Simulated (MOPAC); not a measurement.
Input for MOPAC: AM1 on BCl3 (SMILES ClB(Cl)Cl).

```
AM1 1SCF PRECISE CHARGE=0 THREADS=1
BCl3

Cl     0.68045160 1    -1.51242531 1     0.89708230 1
B     -0.10446912 1     0.09061121 1     1.33205578 1
Cl     0.84588839 1     1.54141302 1     0.76787511 1
Cl    -1.86355206 1     0.18960138 1     0.86069609 1
```

The log:

```
*******************************************************************************
 **                                                                           **
 **                              MOPAC v23.2.5                                **
 **                                                                           **
 *******************************************************************************
 ** MOPAC's Digital Object Identifier: https://doi.org/10.5281/zenodo.6511958 **
 **                                                                           **
 ** Please cite the open-source release paper for use of this MOPAC version:  **
 ** J. E. Moussa and J. J. P. Stewart (2026)                                  **
 ** MOPAC: An open-source semiempirical molecular orbital program             **
 ** J. Open Source Softw., 11(119), 8025, https://doi.org/10.21105/joss.08025 **
 *******************************************************************************

                              AM1 CALCULATION RESULTS

 *******************************************************************************
 *  AM1        - The AM1 Hamiltonian to be used
 *
 *
 *
 *                 CHARGE ON SYSTEM = 0
 *
 *
 *
 *  PRECISE    - TIGHTER CRITERIA TO BE USED
 *  1SCF       - DO 1 SCF AND THEN STOP
 *  THREADS=1  - MULTI-THREADING NOT USED
 *  T=         - A TIME OF 172800.0 SECONDS REQUESTED
 *  DUMP=N     - RESTART FILE WRITTEN EVERY 7200.0 SECONDS REQUESTED
 *******************************************************************************
AM1 1SCF PRECISE CHARGE=0 THREADS=1
 BCl3

   ATOM   CHEMICAL          X               Y               Z
  NUMBER   SYMBOL      (ANGSTROMS)     (ANGSTROMS)     (ANGSTROMS)

     1      Cl          0.68045160  *  -1.51242531  *   0.89708230  *
     2       B         -0.10446912  *   0.09061121  *   1.33205578  *
     3      Cl          0.84588839  *   1.54141302  *   0.76787511  *
     4      Cl         -1.86355206  *   0.18960138  *   0.86069609  *



          CARTESIAN COORDINATES

    NO.       ATOM           X           Y           Z

     1        Cl          0.6805     -1.5124      0.8971
     2         B         -0.1045      0.0906      1.3321
     3        Cl          0.8459      1.5414      0.7679
     4        Cl         -1.8636      0.1896      0.8607

  B: (AM1): M.J.S. DEWAR ET AL, ORGANOMETALLICS, 7, 513-521 (1988)
 Cl: (AM1): M.J.S. DEWAR AND E. G. ZOEBISCH, THEOCHEM, 180, 1 (1988).

           Empirical Formula: Cl3 B  =     4 atoms



      MOLECULAR POINT GROUP   :   Cs


      RHF CALCULATION, NO. OF DOUBLY OCCUPIED LEVELS = 12


 -------------------------------------------------------------------------------
 AM1 1SCF PRECISE CHARGE=0 THREADS=1
 BCl3



     1SCF WAS SPECIFIED, SO BFGS WAS NOT USED
     SCF FIELD WAS ACHIEVED


                              AM1 CALCULATION
                                                       MOPAC v23.2.5 Linux




          FINAL HEAT OF FORMATION =        -67.75594 KCAL/MOL =    -283.49085 KJ/MOL


          COSMO AREA              =        118.69 SQUARE ANGSTROMS
          COSMO VOLUME            =        106.50 CUBIC ANGSTROMS

          IONIZATION POTENTIAL    =         12.275463 EV
          HOMO LUMO ENERGIES (EV) =        -12.275 -2.522
          NO. OF FILLED LEVELS    =         12
          MOLECULAR WEIGHT        =        117.1690         POINT GROUP:  Cs

          MOLECULAR DIMENSIONS (Angstroms)

            Atom       Atom       Distance
           Cl     4   Cl     1     3.06107
           Cl     3   Cl     4     2.63249
            B     2   Cl     4     0.49055


          SCF CALCULATIONS        =          1





   ATOM   CHEMICAL          X               Y               Z
  NUMBER   SYMBOL      (ANGSTROMS)     (ANGSTROMS)     (ANGSTROMS)

     1      Cl          0.68045160  *  -1.51242531  *   0.89708230  *
     2       B         -0.10446912  *   0.09061121  *   1.33205578  *
     3      Cl          0.84588839  *   1.54141302  *   0.76787511  *
     4      Cl         -1.86355206  *   0.18960138  *   0.86069609  *

                             CARTESIAN COORDINATES

   1   Cl        0.680451600    -1.512425310     0.897082300
   2    B       -0.104469120     0.090611210     1.332055780
   3   Cl        0.845888390     1.541413020     0.767875110
   4   Cl       -1.863552060     0.189601380     0.860696090


           Empirical Formula: Cl3 B  =     4 atoms



      MOLECULAR POINT GROUP   :   Cs


                  EIGENVALUES
 -37.77028 -37.39660 -37.35782 -22.85767 -15.73142 -15.70470 -14.05240 -12.70508
 -12.70099 -12.32074 -12.30478 -12.27546  -2.52156   0.67720   2.17416   2.17762


              NET ATOMIC CHARGES AND DIPOLE CONTRIBUTIONS

  ATOM NO.   TYPE          CHARGE      No. of ELECS.   s-Pop       p-Pop
    1         Cl          -0.112226        7.1122     1.98662     5.12561
    2          B           0.327087        2.6729     1.23690     1.43602
    3         Cl          -0.107428        7.1074     1.98599     5.12144
    4         Cl          -0.107433        7.1074     1.98599     5.12144
 DIPOLE           X         Y         Z       TOTAL
 POINT-CHG.    -0.006     0.064     0.769     0.772
 HYBRID         0.010     0.013     0.482     0.483
 SUM            0.004     0.077     1.251     1.254


          ATOMIC ORBITAL ELECTRON POPULATIONS

     Atom    s        px        py        pz
    1 Cl   1.98662   1.84987   1.43634   1.83940
    2  B   1.23690   0.60155   0.60039   0.23409
    3 Cl   1.98599   1.78956   1.53411   1.79777
    4 Cl   1.98599   1.32198   1.97452   1.82494

 **********************
 *                    *
 * JOB ENDED NORMALLY *
 *                    *
 **********************




 == MOPAC DONE ==
```

The run finished.

Cost: about 0.020 core-seconds (a rough figure).
